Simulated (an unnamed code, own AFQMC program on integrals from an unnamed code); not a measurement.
**AlSiH (singlet): AFQMC on the coupled-cluster ladder, cc-pVDZ**

Aim: compute AlSiH (singlet) with auxiliary-field quantum Monte Carlo on the same integrals as coupled cluster, and set the energies side by side.

Computed with the unnamed code, Gaussian basis, and an in-house AFQMC program on its integrals; all values are calculated. Level: cc-pVDZ, frozen cores.

To be run: PBE (unrestricted); CCSD(T) on RHF; r2SCAN (unrestricted); CCSDT(Q) on RHF; PBE0 (unrestricted); B3LYP (unrestricted); CCSDTQ on RHF; CCSD(T) on RHF; wB97M-V (unrestricted); CCSD(T) on RHF; B2PLYP (unrestricted); PBE (unrestricted); r2SCAN (unrestricted); PBE0 (unrestricted); B3LYP (unrestricted); wB97M-V (unrestricted); B2PLYP (unrestricted); Phaseless AFQMC, CISD trial on RHF; UHF; CCSD(T) on UHF; CCSDT(Q) on UHF; CCSDTQ on UHF; Phaseless AFQMC, CISD trial on UHF.

3 further runs of the same task are left out: 3 that didn't finish.

**1. The system**

The geometry is a PBE0/def2-TZVP stationary point (not a proven minimum) of the parent state, kept for this charge and spin.

3 atoms, charge 0, spin multiplicity 1.

Atoms are counted from 1 here; the program's logs count them from 0.

Bond lengths: Si1–Al2 2.390 Å, Si1–H3 1.598 Å. Angles: Al2–Si1–H3 57.3°.

**2. PBE (unrestricted)**

Input file in.yaml:

```yaml
crystal:
  periodic: [false, false, false]
  atoms:
    - {symbol: Si, position_ang: [0.000000, -0.035961, 1.165412]}
    - {symbol: Al, position_ang: [0.000000, -0.011793, -1.224879]}
    - {symbol: H, position_ang: [0.000000, 1.317723, 0.315431]}
basis:
  gaussian: {orbitals: cc-pVDZ}
magnetization: {spin_polarized: true, initial_magnetization: 0}
hamiltonian: {xc: {name: PBE}}
output: {orbitals: {seedname: orbitals}}
```

Run with:

```sh
> dft run in.yaml --threads 1 --pin off --events-out ev --progress --plain --max-ram 8192MiB --backend cpu
```

Output, cut to the lines that bear on the results:

```text
Functional definition: PBE
  name "PBE"
  cite "Perdew, Burke & Ernzerhof, Phys. Rev. Lett. 77, 3865 (1996) doi:10.1103/PhysRevLett.77.3865"
  parent pbe
[...]
411 factors; integrals over basis functions are off by at most 9.5e-4 eV
[...]
mean field -14480.34617561 eV, -532.1429068224 hartree, gradient 2.1e-6 eV, S^2 1.013985; 11 other end points of the search recorded, 0 dependent functions left out
reference -14480.34620528 eV, -532.1429079129 hartree; 14, 14 occupied and 27, 27 virtual orbitals, 411 factors
Total energy: -14480.34620528 eV, -532.1429079129 hartree
```

Run time: 4.2 s. Hardware: 1 thread of AMD EPYC 7R13 (Zen 3), shared host; peak memory 1.6 GiB.

From the report: ⟨S²⟩ of the determinant 1.014 (pure singlet: 0.00). The determinant is far from a pure spin state, so its energy mixes those of several spin states (harmless only where they are near-degenerate, as at dissociation).

**3. CCSD(T) on RHF**

Changes to in.yaml since step 2:

```diff
@@ -8,4 +8,3 @@
   gaussian: {orbitals: cc-pVDZ}
-magnetization: {spin_polarized: true, initial_magnetization: 0}
-hamiltonian: {xc: {name: PBE}}
-output: {orbitals: {seedname: orbitals}}
+magnetization: {spin_polarized: false}
+correlation: {method: ccsd_t, electrons: outside_noble_gas, hamiltonian_folder: ham}
```

Run with:

```sh
> dft run in.yaml --threads 1 --pin off --events-out ev --progress --plain --max-ram 24576MiB --backend cuda --devices 0, --max-vram 18GiB
```

Output, cut to the lines that bear on the results:

```text
Functional definition: HF
  name "HF"
  cite "Fock, Z. Phys. 61, 126 (1930) doi:10.1007/BF01340294"
  parent pbe
[...]
411 factors; integrals over basis functions are off by at most 9.5e-4 eV
[...]
mean field -14457.78874484 eV, -531.3139365316 hartree, gradient 1.1e-6 eV, S^2 0.000000; 7 other end points of the search recorded, 0 dependent functions left out; unrestricted orbitals would lower it
[...]
10 core orbitals not correlated: weight in the atoms' cores, before any rotation towards them, 1.000 or more for the frozen orbitals, at most 0.000 for the correlated occupied ones
reference -14457.35686264 eV, -531.2980651537 hartree; 4, 4 occupied and 27, 27 virtual orbitals, 411 factors
second order -4.08569454 eV of doubles, -0.00000000 eV of singles
cycle   1  -5.00775783 eV  change   -3.2e-7 eV  update   3.4e-6
perturbative correction -0.31107798 eV, -0.0114319048 hartree
Total energy: -14462.67569845 eV, -531.4935287645 hartree
```

Wall time 8.5 s (1 × NVIDIA H100 80GB HBM3 with 1 thread of AMD EPYC 7R13 (Zen 3), shared host); peak host memory 1.6 GiB.

From the report: correlation -5.3188 eV; T1 0.041; largest double amplitude 0.16.

This run also writes the integrals to the folder ham.

**4. r2SCAN (unrestricted)**

Changes to in.yaml since step 3:

```diff
@@ -8,3 +8,3 @@
   gaussian: {orbitals: cc-pVDZ}
-magnetization: {spin_polarized: false}
-correlation: {method: ccsd_t, electrons: outside_noble_gas, hamiltonian_folder: ham}
+magnetization: {spin_polarized: true, initial_magnetization: 0}
+hamiltonian: {xc: {name: r2SCAN}}
```

Run with:

```sh
> dft run in.yaml --threads 1 --pin off --events-out ev --progress --plain --max-ram 8192MiB --backend cpu
```

Output, cut to the lines that bear on the results:

```text
Functional definition: r2SCAN
  name "r2SCAN"
  cite "Furness, Kaplan, Ning, Perdew & Sun, J. Phys. Chem. Lett. 11, 8208 (2020) doi:10.1021/acs.jpclett.0c02405"
  cite "Furness, Kaplan, Ning, Perdew & Sun, J. Phys. Chem. Lett. 11, 9248 (2020) doi:10.1021/acs.jpclett.0c03077"
  parent r2scan
[...]
411 factors; integrals over basis functions are off by at most 9.5e-4 eV
[...]
mean field -14486.52767768 eV, -532.3700728337 hartree, gradient 3.0e-6 eV, S^2 1.029919; 9 other end points of the search recorded, 0 dependent functions left out
reference -14486.52768914 eV, -532.3700732547 hartree; 14, 14 occupied and 27, 27 virtual orbitals, 411 factors
Total energy: -14486.52768914 eV, -532.3700732547 hartree
```

Run time: 11 s. Hardware: 1 thread of AMD EPYC 7R13 (Zen 3), shared host; peak memory 1.6 GiB.

From the report: ⟨S²⟩ of the determinant 1.030 (pure singlet: 0.00). The determinant is far from a pure spin state, so its energy mixes those of several spin states (harmless only where they are near-degenerate, as at dissociation).

**5. CCSDT(Q) on RHF**

Changes to in.yaml since step 4:

```diff
@@ -8,3 +8,3 @@
   gaussian: {orbitals: cc-pVDZ}
-magnetization: {spin_polarized: true, initial_magnetization: 0}
-hamiltonian: {xc: {name: r2SCAN}}
+magnetization: {spin_polarized: false}
+correlation: {method: ccsdt_q, electrons: outside_noble_gas}
```

Run with:

```sh
> dft run in.yaml --threads 1 --pin off --events-out ev --progress --plain --max-ram 24576MiB --backend cuda --devices 0, --max-vram 18GiB
```

Output, cut to the lines that bear on the results:

```text
Functional definition: HF
  name "HF"
  cite "Fock, Z. Phys. 61, 126 (1930) doi:10.1007/BF01340294"
  parent pbe
[...]
783 factors; integrals over basis functions are off by at most 1.8e-7 eV
[...]
mean field -14457.78876561 eV, -531.3139372948 hartree, gradient 9.7e-7 eV, S^2 0.000000; 7 other end points of the search recorded, 0 dependent functions left out; unrestricted orbitals would lower it
[...]
reference -14457.35689135 eV, -531.2980662087 hartree; 4, 4 occupied and 27, 27 virtual orbitals, 783 factors
second order -4.08574128 eV of doubles, -0.00000000 eV of singles
cycle   1  -4.61112159 eV  change   -5.3e-1 eV  update   1.2e-1
[...]
cycle  26  -5.37192918 eV  change   -1.4e-7 eV  update   2.0e-7
perturbative correction -0.04826457 eV, -0.0017736903 hartree
Total energy: -14462.77708510 eV, -531.4972546550 hartree
```

Wall time 11 s (1 × NVIDIA H100 80GB HBM3 with 1 thread of AMD EPYC 7R13 (Zen 3), shared host); peak host memory 1.6 GiB.

From the report: correlation -5.4202 eV; T1 0.043; largest double amplitude 0.34.

**6. PBE0 (unrestricted)**

Changes to in.yaml since step 5:

```diff
@@ -8,3 +8,4 @@
   gaussian: {orbitals: cc-pVDZ}
-magnetization: {spin_polarized: false}
-correlation: {method: ccsdt_q, electrons: outside_noble_gas}
+magnetization: {spin_polarized: true, initial_magnetization: 0}
+hamiltonian: {xc: {name: PBE0}}
+output: {orbitals: {seedname: orbitals}}
```

Run with:

```sh
> dft run in.yaml --threads 1 --pin off --events-out ev --progress --plain --max-ram 8192MiB --backend cpu
```

Output, cut to the lines that bear on the results:

```text
Functional definition: PBE0
  name "PBE0"
  cite "Adamo & Barone, J. Chem. Phys. 110, 6158 (1999) doi:10.1063/1.478522"
  cite "Perdew, Burke & Ernzerhof, Phys. Rev. Lett. 77, 3865 (1996) doi:10.1103/PhysRevLett.77.3865"
  parent pbe
[...]
411 factors; integrals over basis functions are off by at most 9.5e-4 eV
[...]
mean field -14481.65642525 eV, -532.1910576085 hartree, gradient 2.8e-6 eV, S^2 1.023357; 6 other end points of the search recorded, 0 dependent functions left out
reference -14481.65644748 eV, -532.1910584257 hartree; 14, 14 occupied and 27, 27 virtual orbitals, 411 factors
Total energy: -14481.65644748 eV, -532.1910584257 hartree
```

It took 5.5 s on 1 thread of AMD EPYC 7R13 (Zen 3), shared host; peak memory 1.6 GiB.

From the report: ⟨S²⟩ of the determinant 1.023 (pure singlet: 0.00). The determinant is far from a pure spin state, so its energy mixes those of several spin states (harmless only where they are near-degenerate, as at dissociation).

**7. B3LYP (unrestricted)**

Changes to in.yaml since step 6:

```diff
@@ -9,3 +9,2 @@
 magnetization: {spin_polarized: true, initial_magnetization: 0}
-hamiltonian: {xc: {name: PBE0}}
-output: {orbitals: {seedname: orbitals}}
+hamiltonian: {xc: {name: B3LYP}}
```

Same command.

Output, cut to the lines that bear on the results:

```text
Functional definition: B3LYP
  name "B3LYP"
  cite "Stephens, Devlin, Chabalowski & Frisch, J. Phys. Chem. 98, 11623 (1994) doi:10.1021/j100096a001"
  cite "Becke, Phys. Rev. A 38, 3098 (1988) doi:10.1103/PhysRevA.38.3098"
  cite "Lee, Yang & Parr, Phys. Rev. B 37, 785 (1988) doi:10.1103/PhysRevB.37.785"
  cite "Vosko, Wilk & Nusair, Can. J. Phys. 58, 1200 (1980) doi:10.1139/p80-159"
[...]
411 factors; integrals over basis functions are off by at most 9.5e-4 eV
[...]
mean field -14489.11911237 eV, -532.4653063021 hartree, gradient 3.3e-6 eV, S^2 1.015399; 5 other end points of the search recorded, 0 dependent functions left out
reference -14489.11930034 eV, -532.4653132097 hartree; 14, 14 occupied and 27, 27 virtual orbitals, 411 factors
Total energy: -14489.11930034 eV, -532.4653132097 hartree
```

It took 4.6 s on 1 thread of AMD EPYC 7R13 (Zen 3), shared host; peak memory 1.6 GiB.

From the report: ⟨S²⟩ of the determinant 1.015 (pure singlet: 0.00). The determinant is far from a pure spin state, so its energy mixes those of several spin states (harmless only where they are near-degenerate, as at dissociation).

**8. CCSDTQ on RHF**

Changes to in.yaml since step 7:

```diff
@@ -8,3 +8,3 @@
   gaussian: {orbitals: cc-pVDZ}
-magnetization: {spin_polarized: true, initial_magnetization: 0}
-hamiltonian: {xc: {name: B3LYP}}
+magnetization: {spin_polarized: false}
+correlation: {method: ccsdtq, electrons: outside_noble_gas}
```

Run with:

```sh
> dft run in.yaml --threads 1 --pin off --events-out ev --progress --plain --max-ram 24576MiB --backend cuda --devices 0, --max-vram 18GiB
```

Output, cut to the lines that bear on the results:

```text
Functional definition: HF
  name "HF"
  cite "Fock, Z. Phys. 61, 126 (1930) doi:10.1007/BF01340294"
  parent pbe
[...]
783 factors; integrals over basis functions are off by at most 1.8e-7 eV
[...]
mean field -14457.78876561 eV, -531.3139372948 hartree, gradient 9.7e-7 eV, S^2 0.000000; 7 other end points of the search recorded, 0 dependent functions left out; unrestricted orbitals would lower it
[...]
10 core orbitals not correlated: weight in the atoms' cores, before any rotation towards them, 1.000 or more for the frozen orbitals, at most 0.000 for the correlated occupied ones
reference -14457.35689135 eV, -531.2980662087 hartree; 4, 4 occupied and 27, 27 virtual orbitals, 783 factors
second order -4.08574128 eV of doubles, -0.00000000 eV of singles
cycle   1  -4.61112159 eV  change   -5.3e-1 eV  update   1.2e-1
[...]
cycle  28  -5.42123213 eV  change    2.5e-8 eV  update   3.1e-7
Total energy: -14462.77812348 eV, -531.4972928149 hartree
```

It took 11 s on 1 × NVIDIA H100 80GB HBM3 with 1 thread of AMD EPYC 7R13 (Zen 3), shared host; peak host memory 1.6 GiB.

From the report: correlation -5.4212 eV; T1 0.042; largest double amplitude 0.46.

**9. CCSD(T) on RHF**

Changes to in.yaml since step 8:

```diff
@@ -7,4 +7,4 @@
 basis:
-  gaussian: {orbitals: cc-pVDZ}
+  gaussian: {orbitals: def2-TZVPP}
 magnetization: {spin_polarized: false}
-correlation: {method: ccsdtq, electrons: outside_noble_gas}
+correlation: {method: ccsd_t, electrons: outside_noble_gas}
```

The command is unchanged.

Output, cut to the lines that bear on the results:

```text
Functional definition: HF
  name "HF"
  cite "Fock, Z. Phys. 61, 126 (1930) doi:10.1007/BF01340294"
  parent pbe
[...]
583 factors; integrals over basis functions are off by at most 1.1e-3 eV
[...]
mean field -14458.04138896 eV, -531.3232210319 hartree, gradient 7.9e-9 eV, S^2 0.000000; 7 other end points of the search recorded, 0 dependent functions left out; unrestricted orbitals would lower it
[...]
10 core orbitals not correlated: weight in the atoms' cores, before any rotation towards them, 1.000 or more for the frozen orbitals, at most 0.000 for the correlated occupied ones
reference -14457.59467702 eV, -531.3068046707 hartree; 4, 4 occupied and 84, 84 virtual orbitals, 583 factors
second order -4.88382264 eV of doubles, -0.00000000 eV of singles
cycle   1  -5.68626618 eV  change   -1.9e-6 eV  update   1.8e-6
perturbative correction -0.41473069 eV, -0.0152410718 hartree
Total energy: -14463.69567389 eV, -531.5310121704 hartree
```

Run time: 8 s. Hardware: 1 × NVIDIA H100 80GB HBM3 with 1 thread of AMD EPYC 7R13 (Zen 3), shared host; peak host memory 1.6 GiB.

From the report: correlation -6.1010 eV; T1 0.039; largest double amplitude 0.14.

**10. wB97M-V (unrestricted)**

Changes to in.yaml since step 9:

```diff
@@ -7,4 +7,5 @@
 basis:
-  gaussian: {orbitals: def2-TZVPP}
-magnetization: {spin_polarized: false}
-correlation: {method: ccsd_t, electrons: outside_noble_gas}
+  gaussian: {orbitals: cc-pVDZ}
+magnetization: {spin_polarized: true, initial_magnetization: 0}
+hamiltonian: {xc: {name: wB97M-V}}
+output: {orbitals: {seedname: orbitals}}
```

Run with:

```sh
> dft run in.yaml --threads 1 --pin off --events-out ev --progress --plain --max-ram 8192MiB --backend cpu
```

Output, cut to the lines that bear on the results:

```text
Functional definition: wB97M-V
  name "wB97M-V"
  cite "Mardirossian & Head-Gordon, J. Chem. Phys. 144, 214110 (2016) doi:10.1063/1.4952647"
  cite "Becke, J. Chem. Phys. 107, 8554 (1997) doi:10.1063/1.475007"
  cite "Vydrov & Van Voorhis, J. Chem. Phys. 133, 244103 (2010) doi:10.1063/1.3521275"
  # Of w^i u^j: cxij and so on, Table III.
[...]
  gx(w, u) = 1 - cx + cx01*u + cx10*w
[...]
411 factors; integrals over basis functions are off by at most 9.5e-4 eV
148 factors; integrals over basis functions are off by at most 6.8e-6 eV
[...]
mean field -14486.89837757 eV, -532.3836958034 hartree, gradient 2.6e-6 eV, S^2 1.008711; 7 other end points of the search recorded, 0 dependent functions left out
reference -14486.89840972 eV, -532.3836969848 hartree; 14, 14 occupied and 27, 27 virtual orbitals, 411 factors
Total energy: -14486.89840972 eV, -532.3836969848 hartree
```

Wall time 23 s (1 thread of AMD EPYC 7R13 (Zen 3), shared host); peak memory 1.6 GiB.

From the report: ⟨S²⟩ of the determinant 1.009 (pure singlet: 0.00). The determinant is far from a pure spin state, so its energy mixes those of several spin states (harmless only where they are near-degenerate, as at dissociation).

**11. CCSD(T) on RHF**

Input file in.yaml:

```yaml
crystal:
  periodic: [false, false, false]
  atoms:
    - {symbol: Si, position_ang: [0.000000, -0.035961, 1.165412]}
    - {symbol: Al, position_ang: [0.000000, -0.011793, -1.224879]}
    - {symbol: H, position_ang: [0.000000, 1.317723, 0.315431]}
basis:
  gaussian: {orbitals: "def2-QZVPP.json"}
magnetization: {spin_polarized: false}
correlation: {method: ccsd_t, electrons: outside_noble_gas}
```

Run with:

```sh
> dft run in.yaml --threads 1 --pin off --events-out ev --progress --plain --max-ram 24576MiB --backend cuda --devices 0, --max-vram 18GiB
```

Output, cut to the lines that bear on the results:

```text
Functional definition: HF
  name "HF"
  cite "Fock, Z. Phys. 61, 126 (1930) doi:10.1007/BF01340294"
  parent pbe
[...]
996 factors; integrals over basis functions are off by at most 1.1e-3 eV
[...]
mean field -14458.44622840 eV, -531.3380986070 hartree, gradient 1.3e-6 eV, S^2 0.000000; 7 other end points of the search recorded, 0 dependent functions left out; unrestricted orbitals would lower it
[...]
10 core orbitals not correlated: weight in the atoms' cores, before any rotation towards them, 1.000 or more for the frozen orbitals, at most 0.000 for the correlated occupied ones
reference -14457.99090460 eV, -531.3213657658 hartree; 4, 4 occupied and 156, 156 virtual orbitals, 996 factors
second order -5.20121358 eV of doubles, -0.00000000 eV of singles
cycle   1  -5.89290670 eV  change   -2.5e-6 eV  update   2.4e-6
perturbative correction -0.45140856 eV, -0.0165889586 hartree
Total energy: -14464.33521986 eV, -531.5545150513 hartree
```

Wall time 13 s (1 × NVIDIA H100 80GB HBM3 with 1 thread of AMD EPYC 7R13 (Zen 3), shared host); peak host memory 1.6 GiB.

From the report: correlation -6.3443 eV; T1 0.040; largest double amplitude 0.14.

**12. B2PLYP (unrestricted)**

Input file in.yaml:

```yaml
crystal:
  periodic: [false, false, false]
  atoms:
    - {symbol: Si, position_ang: [0.000000, -0.035961, 1.165412]}
    - {symbol: Al, position_ang: [0.000000, -0.011793, -1.224879]}
    - {symbol: H, position_ang: [0.000000, 1.317723, 0.315431]}
basis:
  gaussian: {orbitals: cc-pVDZ}
magnetization: {spin_polarized: true, initial_magnetization: 0}
hamiltonian: {xc: {name: B2PLYP}}
correlation: {electrons: outside_noble_gas}
```

Run with:

```sh
> dft run in.yaml --threads 1 --pin off --events-out ev --progress --plain --max-ram 8192MiB --backend cpu
```

Output, cut to the lines that bear on the results:

```text
Functional definition: B2PLYP
  name "B2PLYP"
  cite "Grimme, J. Chem. Phys. 124, 034108 (2006) doi:10.1063/1.2148954"
  cite "Becke, Phys. Rev. A 38, 3098 (1988) doi:10.1103/PhysRevA.38.3098"
  cite "Lee, Yang & Parr, Phys. Rev. B 37, 785 (1988) doi:10.1103/PhysRevB.37.785"
[...]
411 factors; integrals over basis functions are off by at most 9.5e-4 eV
[...]
mean field -14480.09027279 eV, -532.1335025673 hartree, gradient 2.1e-6 eV, S^2 1.034038; 7 other end points of the search recorded, 0 dependent functions left out
10 core orbitals not correlated: weight in the atoms' cores, before any rotation towards them, 1.000 or more for the frozen orbitals, at most 0.000 for the correlated occupied ones
reference -14480.09039118 eV, -532.1335069181 hartree; 4, 4 occupied and 27, 27 virtual orbitals, 411 factors
second order -4.24663247 eV of doubles, -0.00000000 eV of singles
Total energy: -14481.23698195 eV, -532.1756433516 hartree
```

Wall time 5.5 s (1 thread of AMD EPYC 7R13 (Zen 3), shared host); peak memory 1.6 GiB.

From the report: ⟨S²⟩ of the determinant 1.034 (pure singlet: 0.00). The determinant is far from a pure spin state, so its energy mixes those of several spin states (harmless only where they are near-degenerate, as at dissociation).

**13. PBE (unrestricted)**

Changes to in.yaml since step 12:

```diff
@@ -7,5 +7,5 @@
 basis:
-  gaussian: {orbitals: cc-pVDZ}
+  gaussian: {orbitals: def2-TZVP}
 magnetization: {spin_polarized: true, initial_magnetization: 0}
-hamiltonian: {xc: {name: B2PLYP}}
-correlation: {electrons: outside_noble_gas}
+hamiltonian: {xc: {name: PBE}}
+output: {orbitals: {seedname: orbitals}}
```

Launched as before.

Output, cut to the lines that bear on the results:

```text
Functional definition: PBE
  name "PBE"
  cite "Perdew, Burke & Ernzerhof, Phys. Rev. Lett. 77, 3865 (1996) doi:10.1103/PhysRevLett.77.3865"
  parent pbe
[...]
555 factors; their error is unknown
[...]
mean field -14480.75913894 eV, -532.1580829450 hartree, gradient 9.7e-6 eV, S^2 1.016724; 11 other end points of the search recorded, 0 dependent functions left out
reference -14480.75917000 eV, -532.1580840863 hartree; 14, 14 occupied and 66, 66 virtual orbitals, 555 factors
Total energy: -14480.75917000 eV, -532.1580840863 hartree
```

It took 9 s on 1 thread of AMD EPYC 7R13 (Zen 3), shared host; peak memory 1.6 GiB.

From the report: ⟨S²⟩ of the determinant 1.017 (pure singlet: 0.00). The determinant is far from a pure spin state, so its energy mixes those of several spin states (harmless only where they are near-degenerate, as at dissociation).

**14. r2SCAN (unrestricted)**

Changes to in.yaml since step 13:

```diff
@@ -9,3 +9,2 @@
 magnetization: {spin_polarized: true, initial_magnetization: 0}
-hamiltonian: {xc: {name: PBE}}
-output: {orbitals: {seedname: orbitals}}
+hamiltonian: {xc: {name: r2SCAN}}
```

Same command.

Output, cut to the lines that bear on the results:

```text
Functional definition: r2SCAN
  name "r2SCAN"
  cite "Furness, Kaplan, Ning, Perdew & Sun, J. Phys. Chem. Lett. 11, 8208 (2020) doi:10.1021/acs.jpclett.0c02405"
  cite "Furness, Kaplan, Ning, Perdew & Sun, J. Phys. Chem. Lett. 11, 9248 (2020) doi:10.1021/acs.jpclett.0c03077"
  parent r2scan
[...]
555 factors; their error is unknown
[...]
mean field -14486.89155902 eV, -532.3834452261 hartree, gradient 6.2e-6 eV, S^2 1.037116; 9 other end points of the search recorded, 0 dependent functions left out
reference -14486.89157194 eV, -532.3834457010 hartree; 14, 14 occupied and 66, 66 virtual orbitals, 555 factors
Total energy: -14486.89157194 eV, -532.3834457010 hartree
```

Run time: 22 s. Hardware: 1 thread of AMD EPYC 7R13 (Zen 3), shared host; peak memory 1.6 GiB.

From the report: ⟨S²⟩ of the determinant 1.037 (pure singlet: 0.00). The determinant is far from a pure spin state, so its energy mixes those of several spin states (harmless only where they are near-degenerate, as at dissociation).

(Part 1 of 2 ends here.)
